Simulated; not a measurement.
**PH₄ (doublet): correlated methods under varied settings at scale of all distances = 0.868**

What do other methods and options give for PH₄ (doublet) at this geometry, and how long do they take?

Computed with an electronic-structure code, Gaussian basis. Level: the settings change from run to run.

20 further runs of the same task are left out: 3 for a known fault of the program, 13 that didn't finish, 4 set aside as unsound or not needed.

## Step 1: What is computed

The geometry derives from a PBE0/def2-TZVP stationary point (not a proven minimum). All distances are scaled together.

5 atoms, charge 0, spin multiplicity 2.

Atoms are counted from 1 here; the program's logs count them from 0.

Bond lengths: P1–H2 1.319 Å, P1–H3 1.224 Å, P1–H4 1.224 Å, P1–H5 1.319 Å. Angles: H2–P1–H3 92.8°, H2–P1–H4 92.8°, H2–P1–H5 171.2°, H3–P1–H4 99.8°, H3–P1–H5 92.8°, H4–P1–H5 92.8°.

## Step 2: CCSD/6-31G

Input file in.yaml:

```yaml
crystal:
  periodic: [false, false, false]
  atoms:
    - {symbol: P, position_ang: [0.039604, 0.000000, 0.000000]}
    - {symbol: H, position_ang: [0.140249, 0.000000, -1.314732]}
    - {symbol: H, position_ang: [-0.748763, 0.935911, 0.000000]}
    - {symbol: H, position_ang: [-0.748763, -0.935911, 0.000000]}
    - {symbol: H, position_ang: [0.140249, 0.000000, 1.314732]}
basis:
  gaussian: {orbitals: 6-31G}
magnetization: {spin_polarized: false, initial_magnetization: 1}
hamiltonian: {xc: {name: PBE0}}
correlation: {method: ccsd, electrons: outside_noble_gas}
scf: {omitted_lower_state_checks: [cluster_reference]}
```

Launch:

```console
$ dft run in.yaml --threads 1 --pin off --events-out ev --progress --plain --max-ram 2393MiB
```

Log, shortened:

```text
Functional definition: PBE0
  name "PBE0"
  cite "Adamo & Barone, J. Chem. Phys. 110, 6158 (1999) doi:10.1063/1.478522"
  cite "Perdew, Burke & Ernzerhof, Phys. Rev. Lett. 77, 3865 (1996) doi:10.1103/PhysRevLett.77.3865"
  parent pbe
[...]
268 factors; integrals over basis functions are off by at most 1.7e-4 eV
[...]
mean field -9343.14622386 eV, -343.3542907149 hartree, gradient 6.0e-6 eV, S^2 0.750000; 0 other end points of the search recorded, 0 dependent functions left out
5 core orbitals not correlated: weight in the atoms' cores, before any rotation towards them, 1.000 or more for the frozen orbitals, at most 0.000 for the correlated occupied ones
reference -9327.40605373 eV, -342.7758501316 hartree; 5, 4 occupied and 11, 12 virtual orbitals, 268 factors
second order -1.75488692 eV of doubles, -0.13135158 eV of singles
cycle   1  -2.28574832 eV  change   -4.0e-1 eV  update   4.3e-2
[...]
cycle   8  -2.43552135 eV  change    5.7e-6 eV  update   3.9e-6
Total energy: -9329.84157508 eV, -342.8653538905 hartree
Checks for a lower state left out: cluster_reference
```

It took 0.81 s on 1 thread of Arm Neoverse V1, shared host.

From the report: correlation -2.4355 eV; T1 0.018; largest double amplitude 0.05. The orbitals are Kohn-Sham ones, so correlation energy and T1 don't compare with those on Hartree-Fock orbitals.

## Step 3: NEVPT2(1,10)/cc-pVDZ

in.yaml: that of step 2 with these lines changed.

```diff
@@ -9,6 +9,4 @@
 basis:
-  gaussian: {orbitals: 6-31G}
+  gaussian: {orbitals: cc-pVDZ}
 magnetization: {spin_polarized: false, initial_magnetization: 1}
-hamiltonian: {xc: {name: PBE0}}
-correlation: {method: ccsd, electrons: outside_noble_gas}
-scf: {omitted_lower_state_checks: [cluster_reference]}
+correlation: {method: sc_nevpt2, electrons: outside_noble_gas, active_space: {window: {electrons: 1, orbitals: 10}, states: [{multiplicity: 2, weights: [1, 0.5]}]}}
```

The command is unchanged.

Log, shortened:

```text
Functional definition: HF
  name "HF"
  cite "Fock, Z. Phys. 61, 126 (1930) doi:10.1007/BF01340294"
  parent pbe
[...]
729 factors; integrals over basis functions are off by at most 1.7e-7 eV
[...]
mean field -9330.29836545 eV, -342.8821406269 hartree, gradient 2.4e-6 eV, S^2 0.750000; 0 other end points of the search recorded, 0 dependent functions left out
reference -9330.29836545 eV, -342.8821406269 hartree; 10, 9 occupied and 28, 29 virtual orbitals, 729 factors
state -9330.28920999 eV, -342.8818041701 hartree
state -9325.91476493 eV, -342.7210462791 hartree
state -9330.28920999 eV, -342.8818041701 hartree; corrected -9334.20270810 eV, -343.0256225727 hartree
state -9325.91476493 eV, -342.7210462791 hartree; corrected -9329.88507610 eV, -342.8669525234 hartree
WARN: 8 active orbitals are nearly empty or full. The corrections depend on them more than the energy does, and are more stable in an active space without them
Total energy: -9332.76349743 eV, -342.9727325562 hartree
```

Wall time 1.1 s (1 thread of Arm Neoverse V1, shared host).

From the report: 5 determinants; active occupations (of the averaged states) 0.67, 0.33, 0.00, 0.00, 0.00, 0.00, 0.00, 0.00, 0.00, 0.00. 

## Step 4: CCSD/STO-3G

Input file in.yaml:

```yaml
crystal:
  periodic: [false, false, false]
  atoms:
    - {symbol: P, position_ang: [0.039604, 0.000000, 0.000000]}
    - {symbol: H, position_ang: [0.140249, 0.000000, -1.314732]}
    - {symbol: H, position_ang: [-0.748763, 0.935911, 0.000000]}
    - {symbol: H, position_ang: [-0.748763, -0.935911, 0.000000]}
    - {symbol: H, position_ang: [0.140249, 0.000000, 1.314732]}
basis:
  gaussian: {orbitals: STO-3G}
magnetization: {spin_polarized: true, initial_magnetization: 1}
hamiltonian: {xc: {name: PBE}}
correlation: {method: ccsd, electrons: outside_noble_gas}
output: {forces: true}
```

The command is unchanged.

Log, shortened:

```text
Functional definition: PBE
  name "PBE"
  cite "Perdew, Burke & Ernzerhof, Phys. Rev. Lett. 77, 3865 (1996) doi:10.1103/PhysRevLett.77.3865"
  parent pbe
[...]
146 factors; integrals over basis functions are off by at most 1.6e-5 eV
[...]
mean field -9237.24206731 eV, -339.4623847460 hartree, gradient 4.3e-6 eV, S^2 0.751991; 0 other end points of the search recorded, 0 dependent functions left out
5 core orbitals not correlated: weight in the atoms' cores, before any rotation towards them, 0.999 or more for the frozen orbitals, at most 0.000 for the correlated occupied ones
reference -9224.39697100 eV, -338.9903361633 hartree; 5, 4 occupied and 3, 4 virtual orbitals, 146 factors
second order -0.97185695 eV of doubles, -0.11588866 eV of singles
cycle   1  -1.38477469 eV  change   -3.0e-1 eV  update   4.1e-2
[...]
cycle   8  -1.53014458 eV  change   -4.4e-6 eV  update   1.7e-6
[...]
Total energy: -9225.92711558 eV, -339.0465679396 hartree
Atom 0 at     0.039604     0.000000     0.000000 Å, force    10.461920     0.000000    -0.000000 eV/Å
Atom 1 at     0.140249     0.000000    -1.314732 Å, force    -0.391559    -0.000000    -6.238670 eV/Å
Atom 2 at    -0.748763     0.935911     0.000000 Å, force    -4.839401     6.039047    -0.000000 eV/Å
Atom 3 at    -0.748763    -0.935911     0.000000 Å, force    -4.839401    -6.039047     0.000000 eV/Å
Atom 4 at     0.140249     0.000000     1.314732 Å, force    -0.391559    -0.000000     6.238670 eV/Å
Dipole moment:    -0.097968    -0.000000     0.000000 e Å
```

Wall time 0.9 s (1 thread of Arm Neoverse V1, shared host).

From the report: ⟨S²⟩ of the determinant 0.752 (pure doublet: 0.75); correlation -1.5301 eV; T1 0.014; largest double amplitude 0.08. The orbitals are Kohn-Sham ones, so correlation energy and T1 don't compare with those on Hartree-Fock orbitals.

## Step 5: CASSCF(7,7)/STO-3G

in.yaml: that of step 4 with these lines changed.

```diff
@@ -10,5 +10,4 @@
   gaussian: {orbitals: STO-3G}
-magnetization: {spin_polarized: true, initial_magnetization: 1}
-hamiltonian: {xc: {name: PBE}}
-correlation: {method: ccsd, electrons: outside_noble_gas}
+magnetization: {spin_polarized: false, initial_magnetization: 1}
+correlation: {active_space: {window: {electrons: 7, orbitals: 7}, states: [{multiplicity: 2, weights: [1, 1]}]}}
 output: {forces: true}
```

Launched as before.

Log, shortened:

```text
Functional definition: HF
  name "HF"
  cite "Fock, Z. Phys. 61, 126 (1930) doi:10.1007/BF01340294"
  parent pbe
[...]
202 factors; integrals over basis functions are off by at most 2.2e-8 eV
[...]
mean field -9224.47398129 eV, -338.9931662394 hartree, gradient 1.0e-6 eV, S^2 0.750000; 0 other end points of the search recorded, 0 dependent functions left out
reference -9224.47398129 eV, -338.9931662394 hartree; 10, 9 occupied and 3, 4 virtual orbitals, 202 factors
state -9225.65264957 eV, -339.0364814996 hartree
state -9217.18451697 eV, -338.7252833665 hartree
[...]
WARN: the results are in doubt because the forces break the atoms' symmetry
Total energy: -9221.41858327 eV, -338.8808824330 hartree
Atom 0 at     0.039604     0.000000     0.000000 Å, force    14.419828    -0.422577     0.000000 eV/Å
Atom 1 at     0.140249     0.000000    -1.314732 Å, force     1.584399     0.024303    -4.369249 eV/Å
Atom 2 at    -0.748763     0.935911     0.000000 Å, force    -8.949206     6.659928    -0.000000 eV/Å
Atom 3 at    -0.748763    -0.935911     0.000000 Å, force    -8.639419    -6.285958    -0.000000 eV/Å
Atom 4 at     0.140249     0.000000     1.314732 Å, force     1.584399     0.024303     4.369249 eV/Å
Dipole moment:     0.142240     0.013315     0.000000 e Å
In doubt: the forces break the atoms' symmetry
```

It took 3.3 s on 1 thread of Arm Neoverse V1, shared host.

From the report: 1,225 determinants; active occupations (of the averaged states) 1.98, 1.97, 1.96, 0.54, 0.51, 0.02, 0.01. The program marks this result as in doubt; its last lines say why.

## Step 6: BCCD on ROHF/STO-3G

in.yaml: that of step 5 with these lines changed.

```diff
@@ -11,3 +11,3 @@
 magnetization: {spin_polarized: false, initial_magnetization: 1}
-correlation: {active_space: {window: {electrons: 7, orbitals: 7}, states: [{multiplicity: 2, weights: [1, 1]}]}}
+correlation: {method: bccd, electrons: outside_noble_gas}
 output: {forces: true}
```

The command is unchanged.

Log, shortened:

```text
Functional definition: HF
  name "HF"
  cite "Fock, Z. Phys. 61, 126 (1930) doi:10.1007/BF01340294"
  parent pbe
[...]
146 factors; integrals over basis functions are off by at most 1.6e-5 eV
[...]
mean field -9224.47390429 eV, -338.9931634098 hartree, gradient 2.4e-6 eV, S^2 0.750000; 0 other end points of the search recorded, 0 dependent functions left out
[...]
5 core orbitals not correlated: weight in the atoms' cores, before any rotation towards them, 0.999 or more for the frozen orbitals, at most 0.000 for the correlated occupied ones
reference -9224.47390429 eV, -338.9931634098 hartree; 5, 4 occupied and 3, 4 virtual orbitals, 146 factors
second order -0.97331887 eV of doubles, -0.08896117 eV of singles
cycle   1  -1.39133008 eV  change   -3.3e-1 eV  update   4.4e-2
[...]
cycle   8  -1.53810070 eV  change    9.3e-7 eV  update   1.7e-6
[...]
Total energy: -9226.01200499 eV, -339.0496875679 hartree
Atom 0 at     0.039604     0.000000     0.000000 Å, force    10.460284     0.000000    -0.000000 eV/Å
Atom 1 at     0.140249     0.000000    -1.314732 Å, force    -0.389772    -0.000000    -6.231879 eV/Å
Atom 2 at    -0.748763     0.935911     0.000000 Å, force    -4.840370     6.044202     0.000000 eV/Å
Atom 3 at    -0.748763    -0.935911     0.000000 Å, force    -4.840370    -6.044202     0.000000 eV/Å
Atom 4 at     0.140249     0.000000     1.314732 Å, force    -0.389772    -0.000000     6.231879 eV/Å
Dipole moment:    -0.097534     0.000000     0.000000 e Å
```

It took 0.27 s on 1 thread of Arm Neoverse V1, shared host.

From the report: correlation -1.5381 eV; largest double amplitude 0.08.

## Step 7: CASSCF(5,7)/6-31G

in.yaml: that of step 6 with these lines changed.

```diff
@@ -9,5 +9,5 @@
 basis:
-  gaussian: {orbitals: STO-3G}
+  gaussian: {orbitals: 6-31G}
 magnetization: {spin_polarized: false, initial_magnetization: 1}
-correlation: {method: bccd, electrons: outside_noble_gas}
-output: {forces: true}
+correlation: {active_space: {window: {electrons: 5, orbitals: 7}, states: [{multiplicity: 2, weights: [1, 1, 1, 1]}], root: 1}}
+accuracy: high
```

The command is unchanged.

Log, shortened:

```text
Functional definition: HF
  name "HF"
  cite "Fock, Z. Phys. 61, 126 (1930) doi:10.1007/BF01340294"
  parent pbe
[...]
472 factors; integrals over basis functions are off by at most 3.4e-9 eV
[...]
mean field -9327.51558180 eV, -342.7798752139 hartree, gradient 2.0e-8 eV, S^2 0.750000; 0 other end points of the search recorded, 0 dependent functions left out
reference -9327.51558180 eV, -342.7798752139 hartree; 10, 9 occupied and 11, 12 virtual orbitals, 472 factors
state -9328.24665622 eV, -342.8067417034 hartree
state -9324.25546044 eV, -342.6600679639 hartree
state -9321.32677392 eV, -342.5524407194 hartree
state -9320.20602264 eV, -342.5112538694 hartree
[...]
Total energy: -9324.25546044 eV, -342.6600679639 hartree
```

Run time: 9 s. Hardware: 1 thread of Arm Neoverse V1, shared host.

From the report: 735 determinants; active occupations (of the averaged states) 1.97, 1.73, 0.76, 0.25, 0.25, 0.02, 0.01.

## Step 8: All runs side by side

Where basis and cores are those of an earlier FCI/6-31G run (-9329.9073 eV), and the state is the same kind, the miss against it is given. † marks a result that the program doubts.

| level | correlated | functions | energy (eV) | from FCI (meV) | time |
| --- | --- | --- | --- | --- | --- |
| CCSD/6-31G (on PBE0 orbitals) | outside noble gas | 21 | -9329.8416 | 65.8 | 0.81 s |
| NEVPT2(1,10)/cc-pVDZ (mean of several states) † | outside noble gas | 38 | -9332.7635 |  | 1.1 s |
| CCSD/STO-3G (on PBE orbitals) | outside noble gas | 13 | -9225.9271 |  | 0.9 s |
| CASSCF(7,7)/STO-3G (mean of several states) † |  | 13 | -9221.4186 |  | 3.3 s |
| BCCD on ROHF/STO-3G | outside noble gas | 13 | -9226.0120 |  | 0.27 s |
| CASSCF(5,7)/6-31G (excited root 1 of an average) |  | 21 | -9324.2555 |  | 9 s |

## Step 9: What came out

| quantity | value |
| --- | --- |
| runs | 6 |
| quickest | BCCD on ROHF/STO-3G, 0.27 s |
| slowest | CASSCF(5,7)/6-31G (excited root 1 of an average), 9 s |

**Reading.** Total energies in different bases, with other cores or another treatment of relativity can't be set against each other. CASSCF(5,7)/6-31G (excited root 1 of an average) took 33 times as long as BCCD on ROHF/STO-3G; the jobs differ in more than the method. Cores frozen from Kohn-Sham orbitals shift the total energy.
